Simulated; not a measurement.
**C₂H₂O₂: one molecule under many settings**

Aim: run C₂H₂O₂ under a spread of inputs, and see what each costs and gives.

Program: an electronic-structure code, Gaussian basis. Level of theory: the settings change from run to run. These are calculated values, not measurements.

## Step 1: The geometry

An earlier PBE0-D4 in a triple-zeta def2 set relaxation fixed the geometry.

6 atoms, charge 0, spin multiplicity 1.

Atoms are counted from 1 here; the program's logs count them from 0.

Bond lengths: O1–C2 1.159 Å, C2–C3 1.318 Å, C3–O4 1.381 Å, C3–H5 1.084 Å, O4–H6 0.962 Å. Angles: O1–C2–C3 178.8°, C2–C3–O4 120.5°, C2–C3–H5 118.4°, O4–C3–H5 120.8°, C3–O4–H6 108.5°.

## Step 2: revPBE0/def2-SVP

Set apart from the defaults: atoms shaken by 0.08 Å.

The input, in.yaml:

```yaml
crystal:
  periodic: [false, false, false]
  atoms:
    - {symbol: O, position_ang: [0.796687, -1.931547, 0.766529]}
    - {symbol: C, position_ang: [0.441347, -0.942200, 0.243520]}
    - {symbol: C, position_ang: [0.293297, 0.223649, -0.337869]}
    - {symbol: O, position_ang: [-1.069527, 0.557284, -0.377268]}
    - {symbol: H, position_ang: [1.089975, 0.773971, -0.752342]}
    - {symbol: H, position_ang: [-1.230915, 1.371977, 0.232867]}
basis:
  gaussian: {orbitals: def2-SVP}
hamiltonian: {xc: {name: revPBE0}}
```

Run with:

```bash
$ dft run in.yaml --threads 2 --pin off --events-out ev --progress --plain --max-ram 4352MiB
```

Output:

```text
Functional definition: revPBE0
  name "revPBE0"
  cite "Zhang & Yang, Phys. Rev. Lett. 80, 890 (1998) doi:10.1103/PhysRevLett.80.890"
  cite "Adamo & Barone, J. Chem. Phys. 110, 6158 (1999) doi:10.1063/1.478522"
  cite "Perdew, Burke & Ernzerhof, Phys. Rev. Lett. 77, 3865 (1996) doi:10.1103/PhysRevLett.77.3865"
  parameter a = 0.25
  parameter kappa = 1.245
  parameter beta = 0.06672455060314922
  exchange = (1 - a)*pbe_x(kappa = kappa, mu = beta*pi^2/3) + a*exact_x
  correlation = pbe_c(beta = beta)
718 factors; their error is unknown
mean field evaluation 1: about -6187.3451 eV, gradient 4.2e1 eV
mean field evaluation 2: about -6185.1634 eV, gradient 5.6e1 eV
mean field evaluation 4: about -6190.6491 eV, gradient 3.7e0 eV
mean field evaluation 8: about -6190.6767 eV, gradient 7.4e-2 eV
mean field evaluation 16: about -6190.6852 eV, gradient 5.3e-5 eV
mean field -6190.68516500 eV, -227.5034836166 hartree, gradient 5.3e-5 eV, S^2 0.000000; 0 other end points of the search recorded, 0 dependent functions left out
reference -6190.68518544 eV, -227.5034843677 hartree; 15, 15 occupied and 51, 51 virtual orbitals, 718 factors
Total energy: -6190.68518544 eV, -227.5034843677 hartree
```

It took 0.65 s on 2 threads of Arm Neoverse V1, shared host.

## Step 3: PBEsol/def2-TZVP

This run has D4 dispersion, relativity set to scalar, high accuracy.

The input, in.yaml:

```yaml
crystal:
  periodic: [false, false, false]
  atoms:
    - {symbol: O, position_ang: [0.682104, -1.992465, 0.800239]}
    - {symbol: C, position_ang: [0.449153, -0.969900, 0.307488]}
    - {symbol: C, position_ang: [0.207602, 0.191335, -0.266669]}
    - {symbol: O, position_ang: [-1.088271, 0.646099, -0.411517]}
    - {symbol: H, position_ang: [1.036551, 0.725502, -0.716835]}
    - {symbol: H, position_ang: [-1.245139, 1.335429, 0.241195]}
basis:
  gaussian: {orbitals: def2-TZVP}
hamiltonian: {xc: {name: PBEsol}, dispersion: d4, pseudopotentials: {relativity: scalar}}
accuracy: high
output: {forces: true}
```

The command is unchanged.

Output (excerpt; [...] marks lines left out):

```text
Functional definition: PBEsol
  name "PBEsol"
  cite "Perdew et al., Phys. Rev. Lett. 100, 136406 (2008) doi:10.1103/PhysRevLett.100.136406"
  cite "Perdew, Burke & Ernzerhof, Phys. Rev. Lett. 77, 3865 (1996) doi:10.1103/PhysRevLett.77.3865"
  parent pbesol
[...]
2295 factors; integrals over basis functions are off by at most 5.8e-9 eV
[...]
mean field -6175.70580544 eV, -226.9530023060 hartree, gradient 1.6e-8 eV, S^2 0.000000; 0 other end points of the search recorded, 0 dependent functions left out
[...]
reference -6175.70580838 eV, -226.9530024142 hartree; 15, 15 occupied and 121, 121 virtual orbitals, 2295 factors
Total energy: -6175.72946457 eV, -226.9538717631 hartree
Relativity: scalar
Atom 0 at     0.682104    -1.992465     0.800239 Å, force     0.235188    -1.099757     0.518291 eV/Å
Atom 1 at     0.449153    -0.969900     0.307488 Å, force    -0.133199     0.657847    -0.296113 eV/Å
Atom 2 at     0.207602     0.191335    -0.266669 Å, force    -0.137689     0.151436    -0.004443 eV/Å
Atom 3 at    -1.088271     0.646099    -0.411517 Å, force    -0.189776    -0.375501    -0.481654 eV/Å
Atom 4 at     1.036551     0.725502    -0.716835 Å, force     0.327473     0.200212    -0.180762 eV/Å
Atom 5 at    -1.245139     1.335429     0.241195 Å, force    -0.101997     0.465763     0.444681 eV/Å
Dipole moment:     0.071977     0.394165     0.110110 e Å
```

Run time: 6 s. Hardware: 2 threads of Arm Neoverse V1, shared host; peak memory 0.36 GiB.

Largest force 1.238 eV/Å, dipole 2.00 D.

## Step 4: wB97/def2-TZVPD

Set apart from the defaults: charge +1, multiplicity 2, finite nuclei, a point charge of 2.00 e beside it, high accuracy, the search for lower states set to off.

in.yaml: that of step 3 with these lines changed.

```diff
@@ -10,5 +10,8 @@
 basis:
-  gaussian: {orbitals: def2-TZVP}
-hamiltonian: {xc: {name: PBEsol}, dispersion: d4, pseudopotentials: {relativity: scalar}}
+  gaussian: {orbitals: def2-TZVPD, nuclear_model: gaussian, point_charges: [{charge: 2.00, position_ang: [5.525, -0.430, -0.800]}]}
+total_charge: 1
+magnetization: {spin_polarized: true, initial_magnetization: 1}
+hamiltonian: {xc: {name: wB97}}
 accuracy: high
+scf: {lower_state_search: off}
 output: {forces: true}
```

Same command.

Output (excerpt; [...] marks lines left out):

```text
Functional definition: wB97
  name "wB97"
  cite "Chai & Head-Gordon, J. Chem. Phys. 128, 084106 (2008) doi:10.1063/1.2834918"
  cite "Becke, J. Chem. Phys. 107, 8554 (1997) doi:10.1063/1.475007"
[...]
  # The coefficients of nought are those of the uniform gas.
[...]
      + integral(e_c_pw_opposite_spin*poly(b97_u_opposite, 1, cos1, cos2, cos3, cos4))
[...]
2688 factors; integrals over basis functions are off by at most 3.1e-9 eV
625 factors; integrals over basis functions are off by at most 1.6e-9 eV
[...]
mean field -6185.65675848 eV, -227.3186930855 hartree, gradient 3.4e-8 eV, S^2 0.759714; 0 other end points of the search recorded, 0 dependent functions left out
[...]
reference -6185.65675703 eV, -227.3186930322 hartree; 15, 14 occupied and 157, 158 virtual orbitals, 2688 factors
Total energy: -6185.65675703 eV, -227.3186930322 hartree
Atom 0 at     0.682104    -1.992465     0.800239 Å, force    -0.608638     3.143830    -1.465078 eV/Å
Atom 1 at     0.449153    -0.969900     0.307488 Å, force     0.555660    -6.720079     3.090393 eV/Å
Atom 2 at     0.207602     0.191335    -0.266669 Å, force    -3.474129     4.204292    -2.199158 eV/Å
Atom 3 at    -1.088271     0.646099    -0.411517 Å, force     3.161179    -1.940630     0.482642 eV/Å
Atom 4 at     1.036551     0.725502    -0.716835 Å, force     0.079474     0.340141     0.012192 eV/Å
Atom 5 at    -1.245139     1.335429     0.241195 Å, force    -0.628735     1.028074     0.219714 eV/Å
Dipole moment:     0.040866     0.495169     0.091689 e Å
Checks for a lower state left out: stability, starts, cluster_reference, orbital_swaps, neighbouring_geometries, increment
```

Run time: 29 s. Hardware: 2 threads of Arm Neoverse V1, shared host; peak memory 0.65 GiB.

Largest force 7.417 eV/Å, ⟨S²⟩ 0.760.

## Step 5: SPW92/def2-TZVPP

Options: coordinates scaled by 1.05, relativity set to scalar.

The input, in.yaml:

```yaml
crystal:
  periodic: [false, false, false]
  atoms:
    - {symbol: O, position_ang: [0.716209, -2.092088, 0.840251]}
    - {symbol: C, position_ang: [0.471611, -1.018395, 0.322862]}
    - {symbol: C, position_ang: [0.217982, 0.200902, -0.280002]}
    - {symbol: O, position_ang: [-1.142685, 0.678404, -0.432093]}
    - {symbol: H, position_ang: [1.088379, 0.761777, -0.752677]}
    - {symbol: H, position_ang: [-1.307396, 1.402201, 0.253255]}
basis:
  gaussian: {orbitals: def2-TZVPP}
hamiltonian: {xc: {name: SPW92}, pseudopotentials: {relativity: scalar}}
```

The command is unchanged.

Output:

```text
Functional definition: SPW92
  name "SPW92"
  cite "Dirac, Proc. Camb. Phil. Soc. 26, 376 (1930) doi:10.1017/S0305004100016108"
  cite "Slater, Phys. Rev. 81, 385 (1951) doi:10.1103/PhysRev.81.385"
  cite "Perdew & Wang, Phys. Rev. B 45, 13244 (1992) doi:10.1103/PhysRevB.45.13244"
  exchange = slater_x
  correlation = pw_c
780 factors; their error is unknown
mean field evaluation 1: about -6149.5434 eV, gradient 5.9e1 eV
mean field evaluation 2: about -6129.3170 eV, gradient 1.2e2 eV
mean field evaluation 4: about -6155.9109 eV, gradient 9.5e0 eV
mean field evaluation 8: about -6156.0739 eV, gradient 2.4e-1 eV
mean field evaluation 16: about -6156.0638 eV, gradient 4.7e-4 eV
mean field -6156.06378812 eV, -226.2311714836 hartree, gradient 5.0e-5 eV, S^2 0.000000; 0 other end points of the search recorded, 0 dependent functions left out
reference -6156.06381671 eV, -226.2311725343 hartree; 15, 15 occupied and 137, 137 virtual orbitals, 780 factors
Total energy: -6156.06381671 eV, -226.2311725343 hartree
Relativity: scalar
```

It took 0.76 s on 2 threads of Arm Neoverse V1, shared host.

## Step 6: r2SCAN50/aug-cc-pVDZ

This run has coordinates scaled by 1.05, the search for lower states set to full.

in.yaml: that of step 5 with these lines changed.

```diff
@@ -10,3 +10,5 @@
 basis:
-  gaussian: {orbitals: def2-TZVPP}
-hamiltonian: {xc: {name: SPW92}, pseudopotentials: {relativity: scalar}}
+  gaussian: {orbitals: aug-cc-pVDZ}
+hamiltonian: {xc: {name: r2SCAN50}}
+scf: {lower_state_search: full}
+output: {forces: true}
```

Same command.

Output (excerpt; [...] marks lines left out):

```text
Functional definition: r2SCAN50
  name "r2SCAN50"
  cite "Bursch, Neugebauer, Ehlert & Grimme, J. Chem. Phys. 156, 134105 (2022) doi:10.1063/5.0086040"
  cite "Furness, Kaplan, Ning, Perdew & Sun, J. Phys. Chem. Lett. 11, 8208 (2020) doi:10.1021/acs.jpclett.0c02405"
  cite "Furness, Kaplan, Ning, Perdew & Sun, J. Phys. Chem. Lett. 11, 9248 (2020) doi:10.1021/acs.jpclett.0c03077"
  parent r2scan
[...]
1084 factors; integrals over basis functions are off by at most 7.6e-4 eV
[...]
mean field -6193.86797408 eV, -227.6204496929 hartree, gradient 4.5e-5 eV, S^2 0.000000; 0 other end points of the search recorded, 0 dependent functions left out
[...]
reference -6193.86798649 eV, -227.6204501491 hartree; 15, 15 occupied and 95, 95 virtual orbitals, 1084 factors
Total energy: -6193.86798649 eV, -227.6204501491 hartree
Atom 0 at     0.716209    -2.092088     0.840251 Å, force    -1.202176     5.433985    -2.609455 eV/Å
Atom 1 at     0.471611    -1.018395     0.322862 Å, force     0.264313    -1.858609     0.859316 eV/Å
Atom 2 at     0.217982     0.200902    -0.280002 Å, force    -0.337662    -1.390421     0.678522 eV/Å
Atom 3 at    -1.142685     0.678404    -0.432093 Å, force     2.156158     0.736926     1.988395 eV/Å
Atom 4 at     1.088379     0.761777    -0.752677 Å, force    -1.519020    -0.964796     0.806577 eV/Å
Atom 5 at    -1.307396     1.402201     0.253255 Å, force     0.638386    -1.957085    -1.723355 eV/Å
Dipole moment:     0.094872     0.488860     0.072373 e Å
```

Run time: 3.2 s. Hardware: 2 threads of Arm Neoverse V1, shared host.

Largest force 6.147 eV/Å, dipole 2.42 D.

## Step 7: wB97X-V/6-31G*

This run has atoms shaken by 0.08 Å, a point charge of 0.50 e beside it, relativity set to scalar, high accuracy.

The input, in.yaml:

```yaml
crystal:
  periodic: [false, false, false]
  atoms:
    - {symbol: O, position_ang: [0.876097, -2.008587, 0.834935]}
    - {symbol: C, position_ang: [0.543224, -0.999966, 0.426252]}
    - {symbol: C, position_ang: [0.416955, 0.107292, -0.251024]}
    - {symbol: O, position_ang: [-1.061858, 0.612351, -0.453187]}
    - {symbol: H, position_ang: [1.132094, 0.876504, -0.759014]}
    - {symbol: H, position_ang: [-1.177870, 1.330334, 0.276514]}
basis:
  gaussian: {orbitals: "6-31G*", point_charges: [{charge: 0.50, position_ang: [4.096, 0.372, -0.334]}]}
hamiltonian: {xc: {name: wB97X-V}, pseudopotentials: {relativity: scalar}}
accuracy: high
output: {forces: true}
```

Launched as before.

Output (excerpt; [...] marks lines left out):

```text
Functional definition: wB97X-V
  name "wB97X-V"
  cite "Mardirossian & Head-Gordon, Phys. Chem. Chem. Phys. 16, 9904 (2014) doi:10.1039/C3CP54374A"
  cite "Becke, J. Chem. Phys. 107, 8554 (1997) doi:10.1063/1.475007"
  cite "Vydrov & Van Voorhis, J. Chem. Phys. 133, 244103 (2010) doi:10.1063/1.3521275"
[...]
      + integral(e_c_pw_opposite_spin*poly(b97_u_opposite, cos0, cos1)) + vv10(b, c)
1313 factors; integrals over basis functions are off by at most 2.9e-9 eV
254 factors; integrals over basis functions are off by at most 2.2e-9 eV
[...]
mean field -6198.68151531 eV, -227.7973440703 hartree, gradient 1.8e-8 eV, S^2 0.000000; 0 other end points of the search recorded, 0 dependent functions left out
[...]
reference -6198.68151522 eV, -227.7973440671 hartree; 15, 15 occupied and 49, 49 virtual orbitals, 1313 factors
Total energy: -6198.68151522 eV, -227.7973440671 hartree
Relativity: scalar
Atom 0 at     0.876097    -2.008587     0.834935 Å, force     0.471930    -3.341806     1.971207 eV/Å
Atom 1 at     0.543224    -0.999966     0.426252 Å, force     0.637691     2.474034    -2.037813 eV/Å
Atom 2 at     0.416955     0.107292    -0.251024 Å, force    -3.588111     4.601301    -1.870078 eV/Å
Atom 3 at    -1.061858     0.612351    -0.453187 Å, force     3.034321     0.215068     2.229837 eV/Å
Atom 4 at     1.132094     0.876504    -0.759014 Å, force    -0.943032    -2.220639     1.373911 eV/Å
Atom 5 at    -1.177870     1.330334     0.276514 Å, force     0.337901    -1.709204    -1.665685 eV/Å
Dipole moment:     0.084201     0.341952     0.223617 e Å
```

It took 19 s on 2 threads of Arm Neoverse V1, shared host; peak memory 0.26 GiB.

Largest force 6.127 eV/Å, dipole 2.00 D.

## Step 8: B2GP-PLYP/pcseg-2

Options: charge -1, multiplicity 2, relativity set to none.

The input, in.yaml:

```yaml
crystal:
  periodic: [false, false, false]
  atoms:
    - {symbol: O, position_ang: [0.682104, -1.992465, 0.800239]}
    - {symbol: C, position_ang: [0.449153, -0.969900, 0.307488]}
    - {symbol: C, position_ang: [0.207602, 0.191335, -0.266669]}
    - {symbol: O, position_ang: [-1.088271, 0.646099, -0.411517]}
    - {symbol: H, position_ang: [1.036551, 0.725502, -0.716835]}
    - {symbol: H, position_ang: [-1.245139, 1.335429, 0.241195]}
basis:
  gaussian: {orbitals: pcseg-2}
total_charge: -1
magnetization: {spin_polarized: true, initial_magnetization: 1}
hamiltonian: {xc: {name: B2GP-PLYP}, pseudopotentials: {relativity: none}}
```

Launched as before.

Output (excerpt; [...] marks lines left out):

```text
Functional definition: B2GP-PLYP
  name "B2GP-PLYP"
  cite "Karton, Tarnopolsky, Lamère, Schatz & Martin, J. Phys. Chem. A 112, 12868 (2008) doi:10.1021/jp801805p"
  cite "Becke, Phys. Rev. A 38, 3098 (1988) doi:10.1103/PhysRevA.38.3098"
  cite "Lee, Yang & Parr, Phys. Rev. B 37, 785 (1988) doi:10.1103/PhysRevB.37.785"
[...]
890 factors; integrals over basis functions are off by at most 7.7e-4 eV
[...]
mean field -6185.84706290 eV, -227.3256866439 hartree, gradient 5.6e-6 eV, S^2 0.760195; 0 other end points of the search recorded, 0 dependent functions left out
4 core orbitals not correlated: weight in the atoms' cores, before any rotation towards them, 1.000 or more for the frozen orbitals, at most 0.000 for the correlated occupied ones
reference -6185.84717475 eV, -227.3256907542 hartree; 12, 11 occupied and 132, 133 virtual orbitals, 890 factors
second order -24.29551549 eV of doubles, -0.00000000 eV of singles
Total energy: -6194.59356033 eV, -227.6471144956 hartree
```

Run time: 4.6 s. Hardware: 2 threads of Arm Neoverse V1, shared host; peak memory 0.3 GiB.

⟨S²⟩ 0.760.

## Step 9: SVWN5/6-31G

in.yaml: that of step 8 with these lines changed.

```diff
@@ -10,5 +10,4 @@
 basis:
-  gaussian: {orbitals: pcseg-2}
-total_charge: -1
-magnetization: {spin_polarized: true, initial_magnetization: 1}
-hamiltonian: {xc: {name: B2GP-PLYP}, pseudopotentials: {relativity: none}}
+  gaussian: {orbitals: 6-31G}
+hamiltonian: {xc: {name: SVWN5}}
+output: {forces: true}
```

Same command.

Output (excerpt; [...] marks lines left out):

```text
Functional definition: SVWN5
  name "SVWN5"
  cite "Dirac, Proc. Camb. Phil. Soc. 26, 376 (1930) doi:10.1017/S0305004100016108"
  cite "Slater, Phys. Rev. 81, 385 (1951) doi:10.1103/PhysRev.81.385"
  cite "Vosko, Wilk & Nusair, Can. J. Phys. 58, 1200 (1980) doi:10.1139/p80-159"
[...]
468 factors; integrals over basis functions are off by at most 2.4e-4 eV
[...]
mean field -6147.99667346 eV, -225.9347104877 hartree, gradient 5.5e-5 eV, S^2 0.000000; 0 other end points of the search recorded, 0 dependent functions left out
[...]
reference -6147.99668877 eV, -225.9347110504 hartree; 15, 15 occupied and 25, 25 virtual orbitals, 468 factors
Total energy: -6147.99668877 eV, -225.9347110504 hartree
Atom 0 at     0.682104    -1.992465     0.800239 Å, force     0.713291    -3.290889     1.578091 eV/Å
Atom 1 at     0.449153    -0.969900     0.307488 Å, force    -0.556329     2.811058    -1.372615 eV/Å
Atom 2 at     0.207602     0.191335    -0.266669 Å, force     0.378075    -0.289996     0.023121 eV/Å
Atom 3 at    -1.088271     0.646099    -0.411517 Å, force    -0.363346    -0.555806    -0.829335 eV/Å
Atom 4 at     1.036551     0.725502    -0.716835 Å, force     0.324028     0.270461    -0.229060 eV/Å
Atom 5 at    -1.245139     1.335429     0.241195 Å, force    -0.495719     1.055171     0.829798 eV/Å
Dipole moment:     0.108470     0.457857     0.168475 e Å
```

Run time: 0.45 s. Hardware: 2 threads of Arm Neoverse V1, shared host.

Largest force 3.719 eV/Å, dipole 2.40 D.

## Step 10: r2SCAN0/cc-pVTZ

This run has unrestricted orbitals, density fitting with cc-pVTZ-jkfit, D3(BJ) dispersion, high accuracy.

in.yaml: that of step 9 with these lines changed.

```diff
@@ -10,4 +10,5 @@
 basis:
-  gaussian: {orbitals: 6-31G}
-hamiltonian: {xc: {name: SVWN5}}
-output: {forces: true}
+  gaussian: {orbitals: cc-pVTZ, fitting: {mean_field: cc-pVTZ-jkfit}}
+magnetization: {spin_polarized: true, initial_magnetization: 0}
+hamiltonian: {xc: {name: r2SCAN0}, dispersion: d3bj}
+accuracy: high
```

The command is unchanged.

Output (excerpt; [...] marks lines left out):

```text
Warning: the engine holds no damping parameters fitted to this dispersion correction and functional, so the run takes those fitted to r2scan0 beside the three-body term, which d3bj leaves out (hamiltonian.dispersion, under Limitations)
Functional definition: r2SCAN0
  name "r2SCAN0"
  cite "Bursch, Neugebauer, Ehlert & Grimme, J. Chem. Phys. 156, 134105 (2022) doi:10.1063/5.0086040"
  cite "Furness, Kaplan, Ning, Perdew & Sun, J. Phys. Chem. Lett. 11, 8208 (2020) doi:10.1021/acs.jpclett.0c02405"
  cite "Furness, Kaplan, Ning, Perdew & Sun, J. Phys. Chem. Lett. 11, 9248 (2020) doi:10.1021/acs.jpclett.0c03077"
  parent r2scan
[...]
376 factors; integrals over basis functions are off by at most 7.0e-1 eV
[...]
mean field -6196.84436735 eV, -227.7298301280 hartree, gradient 4.8e-8 eV, S^2 0.000000; 0 other end points of the search recorded, 0 dependent functions left out
reference -6196.84436855 eV, -227.7298301724 hartree; 15, 15 occupied and 133, 133 virtual orbitals, 376 factors
Total energy: -6196.86789553 eV, -227.7306947729 hartree
```

Wall time 9 s (2 threads of Arm Neoverse V1, shared host); peak memory 0.33 GiB.

⟨S²⟩ 0.000.

## Step 11: All runs side by side

```tsv
level	charge	multiplicity	geometry	functions	energy (eV)	time
revPBE0/def2-SVP	0	1	shaken	66	-6190.685	0.65 s
PBEsol/def2-TZVP	0	1	relaxed	136	-6175.729	6 s
wB97/def2-TZVPD	1	2	relaxed, point charge	172	-6185.657	29 s
SPW92/def2-TZVPP	0	1	scaled	152	-6156.064	0.76 s
r2SCAN50/aug-cc-pVDZ	0	1	scaled	110	-6193.868	3.2 s
wB97X-V/6-31G*	0	1	shaken, point charge	64	-6198.682	19 s
B2GP-PLYP/pcseg-2	-1	2	relaxed	148	-6194.594	4.6 s
SVWN5/6-31G	0	1	relaxed	40	-6147.997	0.45 s
r2SCAN0/cc-pVTZ	0	1	relaxed	148	-6196.868	9 s
```

## Step 12: Outcome

| quantity | value |
| --- | --- |
| runs | 9 |
| quickest | SVWN5/6-31G, 0.45 s |
| slowest | wB97/def2-TZVPD, 29 s |
| spread of total energies, same state and geometry | 48.9 eV |
| dipole, same state and geometry | 2.00 to 2.40 D |

Run time spans a factor of 63, from SVWN5/6-31G to wB97/def2-TZVPD. The jobs differ in tasks and options as well as level. Total energies at one charge and spin differ by 49 eV between levels, so only differences within one level mean anything. At the PBE0-D4/def2-TZVP geometry and in the same state, runs without warnings or point charges leave forces up to 3.72 eV/Å (SVWN5/6-31G), against 6.1 eV/Å where the atoms were moved.
